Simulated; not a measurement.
Rock-salt CaTe, treated with PBE+SOC (plane waves, PAW).

Numerical settings: plane-wave cutoff 520 eV, 10×10×10 k mesh, Fermi–Dirac smearing 0.01 eV, PAW data made under PBE.

Energies at three volumes about the minimum:

```tsv
V (Å³/atom)	E − E_lowest (meV/atom)
32.017	1.58
32.670	0.00
33.324	1.45
```

Task: Fit a parabola by hand: where is the minimum, what lattice constant follows, and what is the bulk modulus?

Result: Slopes: (0.00 − 1.58)/(32.670 − 32.017) = -2.420 and (1.45 − 0.00)/(33.324 − 32.670) = 2.217 meV/Å³. Curvature E″ = 2 × (2.217 − (-2.420))/(33.324 − 32.017) = 7.096 meV/Å⁶. From the middle of the first interval, the slope vanishes at V0 = 32.3435 − (-2.420)/7.096 = 32.685 Å³/atom. B = V0 E″ = 32.685 × 7.096 meV/Å³ × 0.1602 GPa per meV/Å³ = 37.2 GPa. With 8 atoms in the cube, a = (8 × 32.685)^(1/3) = 6.395 Å. The full Birch–Murnaghan fit to all volumes gives V0 = 32.673 Å³/atom and B0 = 37.1 GPa.

Measured, for comparison: bulk modulus 41.8 GPa (temperature not stated, no zero-point or thermal correction; as tabulated in Roshan et al. (2021), arXiv:2110.13857); lattice constant a 6.348 Å (room temperature, no zero-point or thermal correction; as tabulated in Lucero et al. (2012), arXiv:1111.4515). Computed (rounded) less measured: bulk modulus -11 %.

The program is a first-principles code.
